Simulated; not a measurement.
Nb$_{3}$Sn (A15 (Cr3Si type), space group No. 223), DFT-PBE with PAW potentials, all energies at zero smearing, with the estimated change up to a 700 eV cutoff added, with one set of potentials and settings (totals compare only within such a set). Cell of 8 atoms (2 Sn, 6 Nb): -39363.511 eV.

```
element             reference phase  E (eV/atom)
-------  --------------------------  -----------
Sn       Fd-3m, 2 atoms in the cell   -6024.2128
Nb       Im-3m, 1 atoms in the cell   -4552.2836
```

Formation energy per atom, worked out: (-39363.511 − 2×(-6024.2128) − 6×(-4552.2836))/8 = -0.173 eV/atom (-17 kJ per mol of atoms), at 0 K, without zero-point energy or fitted corrections.

Measured, for comparison: ΔH_f (eV/atom) -0.16 [room temperature; 298 K; as given in Amanda Wang, Ryan Kingsbury, Matthew McDermott et al., Scientific Reports (2021), doi:10.1038/s41598-021-94550-5] against -0.17. The calculation is for a static lattice.

Space group Pm-3n (A15 (Cr3Si type)). The PBE relaxation kept the symmetry of its start. The run is not spin-polarised. The references are the lowest solids computed at this level, not always the standard phases. Spin–orbit coupling is left out wherever it is not named.

Potentials: the later of the program's two PAW sets.
